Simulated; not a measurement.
# C3H4OS: single points with varied inputs, part 2 of 2

Gaussian basis; the settings change from run to run. The steps go on from the part before.

## (7) wPBEh/def2-SVPD

Options: charge -1, multiplicity 2, atoms shaken by 0.03 Å, the search for lower states set to off.

Contents of in.yaml:

```yaml
crystal:
  periodic: [false, false, false]
  atoms:
    - {symbol: C, position_ang: [0.943158, 0.099623, 1.649155]}
    - {symbol: C, position_ang: [0.418629, 0.233442, 0.484724]}
    - {symbol: S, position_ang: [-0.594224, -1.024057, -0.185693]}
    - {symbol: C, position_ang: [-1.076540, -0.321436, -1.709089]}
    - {symbol: O, position_ang: [-0.754777, 0.750527, -2.164600]}
    - {symbol: H, position_ang: [1.565242, 0.937915, 2.016220]}
    - {symbol: H, position_ang: [0.889509, -0.746283, 2.278709]}
    - {symbol: H, position_ang: [0.455397, 1.083353, -0.148752]}
    - {symbol: H, position_ang: [-1.717963, -1.041994, -2.307264]}
basis:
  gaussian: {orbitals: def2-SVPD}
total_charge: -1
magnetization: {spin_polarized: true, initial_magnetization: 1}
hamiltonian: {xc: {name: wPBEh}}
scf: {lower_state_search: off}
output: {forces: true}
```

Started as:

```
$ dft run in.yaml --threads 2 --pin off --events-out ev --progress --plain --max-ram 4352MiB
```

Output, cut to the lines that bear on the results:

```text
Functional definition: wPBEh
  name "wPBEh"
  cite "Heyd, Scuseria & Ernzerhof, J. Chem. Phys. 118, 8207 (2003) doi:10.1063/1.1564060"
  cite "Krukau, Vydrov, Izmaylov & Scuseria, J. Chem. Phys. 125, 224106 (2006) doi:10.1063/1.2404663"
  cite "Heyd & Scuseria, J. Chem. Phys. 120, 7274 (2004) doi:10.1063/1.1668634"
  cite "Ernzerhof & Perdew, J. Chem. Phys. 109, 3313 (1998) doi:10.1063/1.476928"
  cite "Perdew, Burke & Ernzerhof, Phys. Rev. Lett. 77, 3865 (1996) doi:10.1103/PhysRevLett.77.3865"
  parent pbe
[...]
1223 factors; their error is unknown
155 factors; integrals over basis functions are off by at most 6.8e-7 eV
[...]
mean field -16041.22296448 eV, -589.5040708130 hartree, gradient 9.2e-6 eV, S^2 0.762192; 0 other end points of the search recorded, 0 dependent functions left out
[...]
Atom 0 at     0.943158     0.099623     1.649155 Å, force     3.193767     1.833076     4.239901 eV/Å
Atom 1 at     0.418629     0.233442     0.484724 Å, force    -2.962124    -1.684612    -3.779565 eV/Å
Atom 2 at    -0.594224    -1.024057    -0.185693 Å, force     0.460609     0.276902     0.400340 eV/Å
Atom 3 at    -1.076540    -0.321436    -1.709089 Å, force    -2.332069    -3.695345    -0.578168 eV/Å
Atom 4 at    -0.754777     0.750527    -2.164600 Å, force     1.424731     3.650603    -0.950989 eV/Å
Atom 5 at     1.565242     0.937915     2.016220 Å, force    -0.158115    -0.345698     0.129301 eV/Å
Atom 6 at     0.889509    -0.746283     2.278709 Å, force    -0.179562    -1.159312     0.703152 eV/Å
Atom 7 at     0.455397     1.083353    -0.148752 Å, force     0.207002     1.033265    -0.707488 eV/Å
Atom 8 at    -1.717963    -1.041994    -2.307264 Å, force     0.345761     0.091122     0.543516 eV/Å
Dipole moment:     0.103077    -0.273243     0.429153 e Å
Checks for a lower state left out: stability, starts, cluster_reference, orbital_swaps, neighbouring_geometries, increment
```

Wall time 6.5 s (2 threads of Arm Neoverse V1, shared host).

Largest force 5.616 eV/Å, ⟨S²⟩ 0.762.

## (8) r2SCANh/x2c-TZVPPall

Options: a grid of angular degree 11, D3(BJ) with three-body dispersion, high accuracy.

Contents of in.yaml:

```yaml
crystal:
  periodic: [false, false, false]
  atoms:
    - {symbol: C, position_ang: [0.964569, 0.125755, 1.666630]}
    - {symbol: C, position_ang: [0.373865, 0.213988, 0.483043]}
    - {symbol: S, position_ang: [-0.601087, -1.063895, -0.194264]}
    - {symbol: C, position_ang: [-1.069858, -0.333084, -1.727975]}
    - {symbol: O, position_ang: [-0.759098, 0.752971, -2.123808]}
    - {symbol: H, position_ang: [1.558792, 0.951829, 2.037498]}
    - {symbol: H, position_ang: [0.881713, -0.751468, 2.297906]}
    - {symbol: H, position_ang: [0.449568, 1.086639, -0.157646]}
    - {symbol: H, position_ang: [-1.709964, -1.029134, -2.298584]}
basis:
  gaussian: {orbitals: x2c-TZVPPall, final_grid: {core_spheres: 5, valence_spheres: 4, degree: 11}}
hamiltonian: {xc: {name: r2SCANh}, dispersion: d3bjatm}
accuracy: high
```

Same command.

Output, cut to the lines that bear on the results:

```text
Functional definition: r2SCANh
  name "r2SCANh"
  cite "Bursch, Neugebauer, Ehlert & Grimme, J. Chem. Phys. 156, 134105 (2022) doi:10.1063/5.0086040"
  cite "Furness, Kaplan, Ning, Perdew & Sun, J. Phys. Chem. Lett. 11, 8208 (2020) doi:10.1021/acs.jpclett.0c02405"
  cite "Furness, Kaplan, Ning, Perdew & Sun, J. Phys. Chem. Lett. 11, 9248 (2020) doi:10.1021/acs.jpclett.0c03077"
  parent r2scan
[...]
3869 factors; integrals over basis functions are off by at most 3.3e-8 eV
[...]
mean field -16088.45342847 eV, -591.2397583507 hartree, gradient 6.3e-8 eV, S^2 0.000000; 0 other end points of the search recorded, 0 dependent functions left out
reference -16088.45342923 eV, -591.2397583787 hartree; 23, 23 occupied and 199, 199 virtual orbitals, 3869 factors
Total energy: -16088.51058591 eV, -591.2418588482 hartree
Relativity: scalar
```

It took 22 s on 2 threads of Arm Neoverse V1, shared host; peak memory 1.3 GiB.

## (9) PBE-QIDH/cc-pVDZ

Set apart from the defaults: multiplicity 3.

Changes to in.yaml since step 8:

```diff
@@ -13,4 +13,5 @@
 basis:
-  gaussian: {orbitals: x2c-TZVPPall, final_grid: {core_spheres: 5, valence_spheres: 4, degree: 11}}
-hamiltonian: {xc: {name: r2SCANh}, dispersion: d3bjatm}
-accuracy: high
+  gaussian: {orbitals: cc-pVDZ}
+magnetization: {spin_polarized: true, initial_magnetization: 2}
+hamiltonian: {xc: {name: PBE-QIDH}}
+output: {forces: true}
```

Launched as before.

Output, cut to the lines that bear on the results:

```text
Functional definition: PBE-QIDH
  name "PBE-QIDH"
  cite "Brémond, Sancho-García, Pérez-Jiménez & Adamo, J. Chem. Phys. 141, 031101 (2014) doi:10.1063/1.4890314"
  cite "Perdew, Burke & Ernzerhof, Phys. Rev. Lett. 77, 3865 (1996) doi:10.1103/PhysRevLett.77.3865"
[...]
887 factors; integrals over basis functions are off by at most 9.7e-4 eV
[...]
mean field -16032.27796924 eV, -589.1753483013 hartree, gradient 2.7e-6 eV, S^2 2.019129; 0 other end points of the search recorded, 0 dependent functions left out
9 core orbitals not correlated: weight in the atoms' cores, before any rotation towards them, 1.000 or more for the frozen orbitals, at most 0.000 for the correlated occupied ones
reference -16032.27797853 eV, -589.1753486426 hartree; 15, 13 occupied and 70, 72 virtual orbitals, 887 factors
second order -20.98114410 eV of doubles, -0.00000000 eV of singles
[...]
Total energy: -16039.27169323 eV, -589.4323629173 hartree
Atom 0 at     0.964569     0.125755     1.666630 Å, force     4.208981    -0.926134     8.700136 eV/Å
Atom 1 at     0.373865     0.213988     0.483043 Å, force    -4.931382     0.101531    -9.311615 eV/Å
Atom 2 at    -0.601087    -1.063895    -0.194264 Å, force     0.859012     0.900278     0.800693 eV/Å
Atom 3 at    -1.069858    -0.333084    -1.727975 Å, force    -0.344439    -0.369623    -0.313271 eV/Å
Atom 4 at    -0.759098     0.752971    -2.123808 Å, force     0.233960     0.420200     0.061617 eV/Å
Atom 5 at     1.558792     0.951829     2.037498 Å, force     0.069377     0.008954     0.121399 eV/Å
Atom 6 at     0.881713    -0.751468     2.297906 Å, force     0.055103    -0.017593     0.118886 eV/Å
Atom 7 at     0.449568     1.086639    -0.157646 Å, force    -0.090882    -0.019051    -0.153781 eV/Å
Atom 8 at    -1.709964    -1.029134    -2.298584 Å, force    -0.059731    -0.098561    -0.024065 eV/Å
Dipole moment:    -0.049281    -0.252971     0.135828 e Å
```

It took 13 s on 2 threads of Arm Neoverse V1, shared host.

Largest force 10.537 eV/Å, dipole 1.40 D, ⟨S²⟩ 2.019.

## (10) r2SCAN50/ANO-RCC-VTZP

This run has charge -1, multiplicity 2, restricted open-shell orbitals, atoms shaken by 0.15 Å.

Contents of in.yaml:

```yaml
crystal:
  periodic: [false, false, false]
  atoms:
    - {symbol: C, position_ang: [1.045633, 0.109820, 1.798380]}
    - {symbol: C, position_ang: [0.371140, 0.246957, 0.277886]}
    - {symbol: S, position_ang: [-0.909709, -0.812620, -0.198299]}
    - {symbol: C, position_ang: [-1.186189, -0.609397, -1.903089]}
    - {symbol: O, position_ang: [-0.675009, 0.538571, -2.201782]}
    - {symbol: H, position_ang: [1.580937, 1.041043, 2.253194]}
    - {symbol: H, position_ang: [0.895030, -0.757735, 2.149498]}
    - {symbol: H, position_ang: [0.651291, 0.967704, -0.100423]}
    - {symbol: H, position_ang: [-1.832294, -0.917108, -2.438973]}
basis:
  gaussian: {orbitals: ANO-RCC-VTZP}
total_charge: -1
magnetization: {spin_polarized: false, initial_magnetization: 1}
hamiltonian: {xc: {name: r2SCAN50}}
output: {forces: true}
```

Launched as before.

Output, cut to the lines that bear on the results:

```text
Functional definition: r2SCAN50
  name "r2SCAN50"
  cite "Bursch, Neugebauer, Ehlert & Grimme, J. Chem. Phys. 156, 134105 (2022) doi:10.1063/5.0086040"
  cite "Furness, Kaplan, Ning, Perdew & Sun, J. Phys. Chem. Lett. 11, 8208 (2020) doi:10.1021/acs.jpclett.0c02405"
  cite "Furness, Kaplan, Ning, Perdew & Sun, J. Phys. Chem. Lett. 11, 9248 (2020) doi:10.1021/acs.jpclett.0c03077"
  parent r2scan
[...]
1644 factors; their error is unknown
[...]
mean field -16081.45303420 eV, -590.9824986065 hartree, gradient 8.2e-6 eV, S^2 0.750000; 2 other end points of the search recorded, 0 dependent functions left out
[...]
reference -16081.45305399 eV, -590.9824993336 hartree; 24, 23 occupied and 186, 187 virtual orbitals, 1644 factors
Total energy: -16081.45305399 eV, -590.9824993336 hartree
Relativity: scalar
Atom 0 at     1.045633     0.109820     1.798380 Å, force    -0.892480     7.708844    -7.955488 eV/Å
Atom 1 at     0.371140     0.246957     0.277886 Å, force    -2.703514   -12.944226    12.350611 eV/Å
Atom 2 at    -0.909709    -0.812620    -0.198299 Å, force     0.400344    -0.994447     0.479150 eV/Å
Atom 3 at    -1.186189    -0.609397    -1.903089 Å, force    10.496015     9.435484     8.100876 eV/Å
Atom 4 at    -0.675009     0.538571    -2.201782 Å, force    -0.703970    -2.221132    -1.437155 eV/Å
Atom 5 at     1.580937     1.041043     2.253194 Å, force    -1.280101    -2.424373    -1.115144 eV/Å
Atom 6 at     0.895030    -0.757735     2.149498 Å, force    -0.736534    -5.836893     3.425885 eV/Å
Atom 7 at     0.651291     0.967704    -0.100423 Å, force     3.986844    12.480187    -7.530751 eV/Å
Atom 8 at    -1.832294    -0.917108    -2.438973 Å, force    -8.566603    -5.203445    -6.317984 eV/Å
Dipole moment:    -0.419359    -0.377267    -0.091386 e Å
```

Run time: 80 s. Hardware: 2 threads of Arm Neoverse V1, shared host; peak memory 1.2 GiB.

Largest force 18.094 eV/Å.

## (11) The runs in one table

| level | charge | multiplicity | geometry | functions | energy (eV) | time |
| --- | --- | --- | --- | --- | --- | --- |
| B3LYP5/def2-TZVPP | 0 | 1 | shaken | 222 | -16053.595 | 32 s |
| PBE0/def2-SVP | 0 | 3 | scaled | 94 | -16035.705 | 13 s |
| B97/def2-TZVPD | 0 | 1 | shaken | 233 | -16084.499 | 18 s |
| B97M-V/6-31++G** | 0 | 3 | relaxed | 123 | -16079.212 | 37 s |
| BHLYP/aug-cc-pVTZ | 0 | 1 | relaxed | 326 | -16057.228 | 18 s |
| wPBEh/def2-SVPD | -1 | 2 | shaken | 142 | -16041.223 | 6.5 s |
| r2SCANh/x2c-TZVPPall | 0 | 1 | relaxed | 222 | -16088.511 | 22 s |
| PBE-QIDH/cc-pVDZ | 0 | 3 | relaxed | 94 | -16039.272 | 13 s |
| r2SCAN50/ANO-RCC-VTZP | -1 | 2 | shaken | 210 | -16081.453 | 80 s |

## (12) Results

The summary covers parts 1 to 2.

| quantity | value |
| --- | --- |
| runs | 9 |
| quickest | wPBEh/def2-SVPD, 6.5 s |
| slowest | r2SCAN50/ANO-RCC-VTZP, 80 s |
| spread of total energies, same state and geometry | 31.3 eV |

Run time spans a factor of 12, from wPBEh/def2-SVPD to r2SCAN50/ANO-RCC-VTZP. The jobs differ in tasks and options as well as level. Some of these runs are scalar-relativistic and others not, which shifts the totals of all-electron atoms past neon by eV; core potentials, where a basis has them, take the core out of the total altogether. At the PBE0-D4/def2-TZVP geometry and in the same state, runs without warnings or point charges leave forces up to 0.94 eV/Å (BHLYP/aug-cc-pVTZ), against 15.9 eV/Å where the atoms were moved.
